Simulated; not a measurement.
# CCl₃F: energies up the ladder, part 1 of 2

Wanted for CCl₃F: energies up the ladder.

Computed with an electronic-structure code (the levels named in each step, unless a step's input says otherwise).

**The experiment to reproduce.**

NIST CCCBDB Release 22 (SRD 101), experimental dipoles reports, for the gas of CCl3F: dipole moment 0.46 D.

How close the calculation comes is told below.

**1. The starting structure**

Bond lengths: F1–C2 1.337 Å, C2–Cl3 1.771 Å, C2–Cl4 1.772 Å, C2–Cl5 1.771 Å. Angles: F1–C2–Cl3 108.6°, F1–C2–Cl4 108.6°, F1–C2–Cl5 108.5°, Cl3–C2–Cl4 110.4°, Cl3–C2–Cl5 110.4°, Cl4–C2–Cl5 110.4°.

As a file:

```xyz
5

F    -0.0041   -0.0255    1.5883
C    -0.0004   -0.0041    0.2514
Cl    1.5165   -0.7177   -0.3193
Cl   -1.3828   -0.9456   -0.3324
Cl   -0.1307    1.6789   -0.2846
```

**2. A rough first relaxation, PBE-D4/def2-SVP**

input.yaml

```yaml
crystal:
  periodic: [false, false, false]
  atoms:
    - { symbol: F, position_ang: [-0.00407, -0.02547, 1.58832] }
    - { symbol: C, position_ang: [-0.00038, -0.00412, 0.25144] }
    - { symbol: Cl, position_ang: [1.51654, -0.71769, -0.3193] }
    - { symbol: Cl, position_ang: [-1.38283, -0.94563, -0.33242] }
    - { symbol: Cl, position_ang: [-0.13071, 1.67894, -0.2846] }
basis:
  gaussian: { orbitals: def2-SVP }
hamiltonian:
  xc: pbe
  dispersion: d4
relax:
  f_tol: 0.03
  max_steps: 200
```

On the command line:

```sh
$ dft run input.yaml --threads 4 --pin off --max-ram 10240MiB --backend cpu --events-out ev --progress --plain --runs-dir out
```

The log of the run (excerpt; [...] marks lines left out):

```text
Warning: RAYON_NUM_THREADS=4 ignored (pool sized by the plan → 4); use --threads N
[...]
Functional definition: PBE
[...]
891 factors; their error is unknown
[...]
mean field -41287.51254138 eV, -1517.2881002147 hartree, gradient 8.8e-6 eV, S^2 0.000000; 0 other end points of the search recorded, 0 dependent functions left out
[...]
reference -41287.51256185 eV, -1517.2881009669 hartree; 33, 33 occupied and 49, 49 virtual orbitals, 891 factors
relax step   1: F+E_penalty+E_count = -41287.68577540 eV  Δ(F+E_penalty+E_count) = +0.000e0 eV  max|allowed force component| = 3.691e-1 eV/Å  Δτ_max = 0.0000 Å  (24 SCF iters, accepted)
[...]
relax step   3: F+E_penalty+E_count = -41287.69527470 eV  Δ(F+E_penalty+E_count) = -2.201e-3 eV  max|allowed force component| = 7.008e-2 eV/Å  Δτ_max = 0.0066 Å  (28 SCF iters, accepted)
[...]
relax step   4: F+E_penalty+E_count = -41287.69534346 eV  Δ(F+E_penalty+E_count) = -6.876e-5 eV  max|allowed force component| = 6.957e-3 eV/Å  Δτ_max = 0.0015 Å  (21 SCF iters, accepted)
891 factors; their error is unknown
mean field -41287.52282122 eV, -1517.2884779916 hartree, gradient 2.5e-5 eV, S^2 0.000000; 1 other end points of the search recorded, 0 dependent functions left out
[...]
reference -41287.52284174 eV, -1517.2884787459 hartree; 33, 33 occupied and 49, 49 virtual orbitals, 891 factors
Total energy: -41287.69536399 eV, -1517.2948188215 hartree
Atom 0 at    -0.004535    -0.026132     1.596695 Å, force     0.000069     0.000293     0.003133 eV/Å
Atom 1 at    -0.000521    -0.004019     0.256797 Å, force     0.000055    -0.000275    -0.006957 eV/Å
Atom 2 at     1.528511    -0.723165    -0.324109 Å, force     0.000889     0.000063     0.001265 eV/Å
Atom 3 at    -1.393367    -0.952884    -0.336652 Å, force    -0.001145    -0.000446     0.001112 eV/Å
Atom 4 at    -0.131538     1.692230    -0.289290 Å, force     0.000131     0.000365     0.001448 eV/Å
Dipole moment:     0.000124     0.000746    -0.044216 e Å
```

Wall time 2.7 s (4 threads of Intel Xeon at 2.70GHz, shared host); peak memory 0.17 GiB.

The steps of the relaxation:

| step | energy from step 1 (eV) | largest force component (eV/Å) |
| --- | --- | --- |
| 1 | 0.0000 | 0.3691 |
| 2 | -0.0073 | 0.1775 |
| 3 | -0.0095 | 0.0701 |
| 4 | -0.0096 | 0.0070 |

Step 1 is the start.

Before: Bond lengths: F1–C2 1.337 Å, C2–Cl3 1.771 Å, C2–Cl4 1.772 Å, C2–Cl5 1.771 Å. Angles: F1–C2–Cl3 108.6°, F1–C2–Cl4 108.6°, F1–C2–Cl5 108.5°, Cl3–C2–Cl4 110.4°, Cl3–C2–Cl5 110.4°, Cl4–C2–Cl5 110.4°.

After: Bond lengths: F1–C2 1.340 Å, C2–Cl3 1.787 Å, C2–Cl4 1.787 Å, C2–Cl5 1.787 Å. Angles: F1–C2–Cl3 108.7°, F1–C2–Cl4 108.7°, F1–C2–Cl5 108.7°, Cl3–C2–Cl4 110.2°, Cl3–C2–Cl5 110.2°, Cl4–C2–Cl5 110.2°.

**3. Relaxation, PBE0-D4/def2-TZVPP**

input.yaml

```yaml
crystal:
  periodic: [false, false, false]
  atoms:
    - { symbol: F, position_ang: [-0.00453534, -0.02613241, 1.59669474] }
    - { symbol: C, position_ang: [-0.0005212, -0.00401927, 0.25679689] }
    - { symbol: Cl, position_ang: [1.52851136, -0.72316458, -0.32410933] }
    - { symbol: Cl, position_ang: [-1.39336669, -0.95288408, -0.3366523] }
    - { symbol: Cl, position_ang: [-0.13153813, 1.69223035, -0.28928999] }
basis:
  gaussian: { orbitals: def2-TZVPP }
hamiltonian:
  xc: pbe0
  dispersion: d4
relax:
  f_tol: 0.002
  max_steps: 150
```

On the command line:

```sh
$ dft run input.yaml --threads 4 --pin off --max-ram 10240MiB --backend cpu --events-out ev --progress --plain --runs-dir out
```

The log of the run (excerpt; [...] marks lines left out):

```text
Warning: RAYON_NUM_THREADS=4 ignored (pool sized by the plan → 4); use --threads N
[...]
Functional definition: PBE0
[...]
1311 factors; their error is unknown
[...]
mean field -41307.98508041 eV, -1518.0404521472 hartree, gradient 1.3e-5 eV, S^2 0.000000; 0 other end points of the search recorded, 0 dependent functions left out
[...]
reference -41307.98510372 eV, -1518.0404530038 hartree; 33, 33 occupied and 155, 155 virtual orbitals, 1311 factors
relax step   1: F+E_penalty+E_count = -41308.12949603 eV  Δ(F+E_penalty+E_count) = +0.000e0 eV  max|allowed force component| = 6.460e-1 eV/Å  Δτ_max = 0.0000 Å  (27 SCF iters, accepted)
[...]
relax step   4: F+E_penalty+E_count = -41308.16016158 eV  Δ(F+E_penalty+E_count) = -5.403e-5 eV  max|allowed force component| = 4.206e-3 eV/Å  Δτ_max = 0.0009 Å  (33 SCF iters, accepted)
[...]
relax step   5: F+E_penalty+E_count = -41308.16016188 eV  Δ(F+E_penalty+E_count) = -3.051e-7 eV  max|allowed force component| = 2.222e-4 eV/Å  Δτ_max = 0.0001 Å  (34 SCF iters, accepted)
1311 factors; their error is unknown
[...]
mean field -41308.01493624 eV, -1518.0415493286 hartree, gradient 1.1e-5 eV, S^2 0.000000; 1 other end points of the search recorded, 0 dependent functions left out
[...]
reference -41308.01495940 eV, -1518.0415501797 hartree; 33, 33 occupied and 155, 155 virtual orbitals, 1311 factors
Total energy: -41308.16018505 eV, -1518.0468871238 hartree
Atom 0 at    -0.004491    -0.025886     1.581920 Å, force     0.000003    -0.000038     0.000002 eV/Å
Atom 1 at    -0.000497    -0.003925     0.249330 Å, force    -0.000006     0.000083    -0.000222 eV/Å
Atom 2 at     1.507490    -0.713210    -0.316591 Å, force     0.000025    -0.000063     0.000078 eV/Å
Atom 3 at    -1.374224    -0.939772    -0.328961 Å, force    -0.000016    -0.000066     0.000078 eV/Å
Atom 4 at    -0.129728     1.668822    -0.282258 Å, force    -0.000007     0.000083     0.000064 eV/Å
Dipole moment:     0.000227     0.001248    -0.075712 e Å
```

It took 16 s on 4 threads of Intel Xeon at 2.70GHz, shared host; peak memory 0.56 GiB.

The steps of the relaxation:

| step | E - E(step 1) (eV) | largest force component (eV/Å) |
| --- | --- | --- |
| 1 | 0.0000 | 0.6460 |
| 2 | -0.0243 | 0.3066 |
| 3 | -0.0306 | 0.0484 |
| 4 | -0.0307 | 0.0042 |
| 5 | -0.0307 | 0.0002 |

Step 1 is the start.

Before: Bond lengths: F1–C2 1.340 Å, C2–Cl3 1.787 Å, C2–Cl4 1.787 Å, C2–Cl5 1.787 Å. Angles: F1–C2–Cl3 108.7°, F1–C2–Cl4 108.7°, F1–C2–Cl5 108.7°, Cl3–C2–Cl4 110.2°, Cl3–C2–Cl5 110.2°, Cl4–C2–Cl5 110.2°.

After: Bond lengths: F1–C2 1.333 Å, C2–Cl3 1.760 Å, C2–Cl4 1.760 Å, C2–Cl5 1.760 Å. Angles: F1–C2–Cl3 108.5°, F1–C2–Cl4 108.5°, F1–C2–Cl5 108.5°, Cl3–C2–Cl4 110.4°, Cl3–C2–Cl5 110.4°, Cl4–C2–Cl5 110.4°.

**4. Frequencies, PBE0-D4/def2-TZVPP**

input.yaml

```yaml
crystal:
  periodic: [false, false, false]
  atoms:
    - { symbol: F, position_ang: [-0.00449129, -0.02588579, 1.58191998] }
    - { symbol: C, position_ang: [-0.00049651, -0.00392457, 0.24933015] }
    - { symbol: Cl, position_ang: [1.50748995, -0.71320985, -0.31659053] }
    - { symbol: Cl, position_ang: [-1.37422438, -0.93977196, -0.32896111] }
    - { symbol: Cl, position_ang: [-0.12972777, 1.66882217, -0.28225847] }
basis:
  gaussian: { orbitals: def2-TZVPP }
hamiltonian:
  xc: pbe0
  dispersion: d4
phonons: {}
```

On the command line:

```sh
$ dft run input.yaml --threads 4 --pin off --max-ram 10240MiB --backend cpu --events-out ev --progress --plain --runs-dir out
```

The log of the run (excerpt; [...] marks lines left out):

```text
Warning: RAYON_NUM_THREADS=4 ignored (pool sized by the plan → 4); use --threads N
[...]
[... 1 set-up line as earlier in the session ...]
[...]
1311 factors; their error is unknown
[...]
mean field -41308.01493624 eV, -1518.0415493285 hartree, gradient 1.2e-5 eV, S^2 0.000000; 0 other end points of the search recorded, 0 dependent functions left out
[...]
reference -41308.01495940 eV, -1518.0415501797 hartree; 33, 33 occupied and 155, 155 virtual orbitals, 1311 factors
[...]
1311 factors; their error is unknown
mean field -41308.01491496 eV, -1518.0415485465 hartree, gradient 2.2e-6 eV, S^2 0.000000; 0 other end points of the search recorded, 0 dependent functions left out
[...]
reference -41308.01493812 eV, -1518.0415493977 hartree; 33, 33 occupied and 155, 155 virtual orbitals, 1311 factors
[...]
1311 factors; their error is unknown
[...]
1311 factors; their error is unknown
mean field -41308.01492048 eV, -1518.0415487494 hartree, gradient 2.2e-6 eV, S^2 0.000000; 0 other end points of the search recorded, 0 dependent functions left out
[...]
reference -41308.01494364 eV, -1518.0415496005 hartree; 33, 33 occupied and 155, 155 virtual orbitals, 1311 factors
Total energy: -41308.16018504 eV, -1518.0468871238 hartree
Atom 0 at    -0.004491    -0.025886     1.581920 Å, force     0.000003    -0.000038     0.000002 eV/Å
Atom 1 at    -0.000497    -0.003925     0.249330 Å, force    -0.000006     0.000083    -0.000221 eV/Å
Atom 2 at     1.507490    -0.713210    -0.316591 Å, force     0.000025    -0.000062     0.000078 eV/Å
Atom 3 at    -1.374224    -0.939772    -0.328961 Å, force    -0.000015    -0.000065     0.000078 eV/Å
Atom 4 at    -0.129728     1.668822    -0.282258 Å, force    -0.000007     0.000083     0.000064 eV/Å
Dipole moment:     0.000227     0.001248    -0.075712 e Å
Vibrations: 243.62 243.63 352.60 402.28 402.28 545.33 844.33 844.36 1119.05 cm⁻¹, zero-point energy 0.309805 eV
```

Run time: 45 s. Hardware: 4 threads of Intel Xeon at 2.70GHz, shared host; peak memory 0.56 GiB.

Harmonic frequencies (cm⁻¹; negative: imaginary): 244, 244, 353, 402, 402, 545, 844, 844, 1119.

**5. Single point, PBE-D4/def2-TZVPP**

Edit input.yaml of step 4 so:

```diff
@@ -11,4 +11,3 @@
 hamiltonian:
-  xc: pbe0
+  xc: pbe
   dispersion: d4
-phonons: {}
```

On the command line:

```sh
$ dft run input.yaml --threads 4 --pin off --max-ram 10240MiB --backend cpu --events-out ev --progress --plain --runs-dir out
```

The log of the run:

```text
Warning: RAYON_NUM_THREADS=4 ignored (pool sized by the plan → 4); use --threads N
Engine: dft, x86_64-unknown-linux-gnu
[... 1 set-up line as earlier in the session ...]
  parameter kappa = 0.804
  parameter beta = 0.06672455060314922
  exchange = pbe_x(kappa = kappa, mu = beta*pi^2/3)
  correlation = pbe_c(beta = beta)
1218 factors; their error is unknown
mean field evaluation 1: about -41304.1198 eV, gradient 2.6e1 eV
mean field evaluation 2: about -41301.3238 eV, gradient 4.9e1 eV
mean field evaluation 4: about -41305.2068 eV, gradient 1.5e0 eV
mean field evaluation 8: about -41305.1790 eV, gradient 2.6e-1 eV
mean field evaluation 16: about -41305.1791 eV, gradient 2.7e-5 eV
mean field -41305.17906679 eV, -1517.9373330486 hartree, gradient 2.7e-5 eV, S^2 0.000000; 0 other end points of the search recorded, 0 dependent functions left out
reference -41305.17909786 eV, -1517.9373341905 hartree; 33, 33 occupied and 155, 155 virtual orbitals, 1218 factors
Total energy: -41305.35287959 eV, -1517.9437205511 hartree
```

Wall time 1.1 s (4 threads of Intel Xeon at 2.70GHz, shared host); peak memory 0.25 GiB.

**6. Single point, r2SCAN-D4/def2-TZVPP**

Edit input.yaml of step 5 so:

```diff
@@ -11,3 +11,3 @@
 hamiltonian:
-  xc: pbe
+  xc: r2scan
   dispersion: d4
```

On the command line:

```sh
$ dft run input.yaml --threads 4 --pin off --max-ram 10240MiB --backend cpu --events-out ev --progress --plain --runs-dir out
```

The log of the run:

```text
Warning: RAYON_NUM_THREADS=4 ignored (pool sized by the plan → 4); use --threads N
[... 1 set-up line as earlier in the session ...]
Functional definition: r2SCAN
  parameter k0 = 0.174
  parameter k1 = 0.065
  parameter a1 = 4.9479
  exchange = r2scan_x(k0 = k0, k1 = k1, a1 = a1)
  correlation = r2scan_c
1218 factors; their error is unknown
mean field evaluation 1: about -41319.1770 eV, gradient 2.4e1 eV
mean field evaluation 2: about -41317.6263 eV, gradient 4.0e1 eV
mean field evaluation 4: about -41320.0103 eV, gradient 1.2e0 eV
mean field evaluation 8: about -41320.0170 eV, gradient 4.9e-2 eV
mean field evaluation 16: about -41319.9843 eV, gradient 8.2e-5 eV
mean field -41319.98429836 eV, -1518.4814152733 hartree, gradient 8.2e-5 eV, S^2 0.000000; 0 other end points of the search recorded, 0 dependent functions left out
reference -41319.98430583 eV, -1518.4814155480 hartree; 33, 33 occupied and 155, 155 virtual orbitals, 1218 factors
Total energy: -41320.02201973 eV, -1518.4828015082 hartree
```

It took 2.2 s on 4 threads of Intel Xeon at 2.70GHz, shared host; peak memory 0.28 GiB.

(Continued in part 2 of 2.)
